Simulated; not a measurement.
System: 1T (CdI2-type) ZrS₂. Method: PBE-D4 (plane waves, PAW).

Settings: plane-wave cutoff 520 eV, 12×12×6 k mesh (along the axes of the cell as run), Fermi–Dirac smearing 0.01 eV, scalar-relativistic PAW data made under PBE.

Computed at the level's own relaxed cell.

Task: Give the computed equilibrium lattice constant a, bulk modulus, pressure derivative B′ of the bulk modulus, c axis length and volume per atom.

Result: 
* **equilibrium lattice constant a**: 3.648 Å
* **bulk modulus**: 27.2 GPa
* **pressure derivative B′ of the bulk modulus**: 11.7
* **c axis length**: 5.822 Å
* **volume per atom**: 22.36 Å³/atom

Measured, for comparison: lattice constant a 3.662 Å (temperature not stated, not corrected to a static lattice; as tabulated in Björkman (2014), arXiv:1406.2436); lattice parameter c 5.805 Å (temperature not stated, zero-point anharmonic expansion removed (computed with revB86b-DF2); no thermal correction; as tabulated in Björkman (2014), arXiv:1406.2436). Computed (rounded) less measured: lattice constant a -0.4 %, lattice parameter c +0.3 %. A static lattice is as a rule a little smaller and stiffer than an uncorrected measurement, which narrows the difference in the lattice constant a and would widen misses of the other sign.

Note: the bulk modulus comes from volumes at which shape and atoms were relaxed.

The computed numbers hold no vibrational or temperature effects.

The program is a quantum-chemistry and plane-wave code.
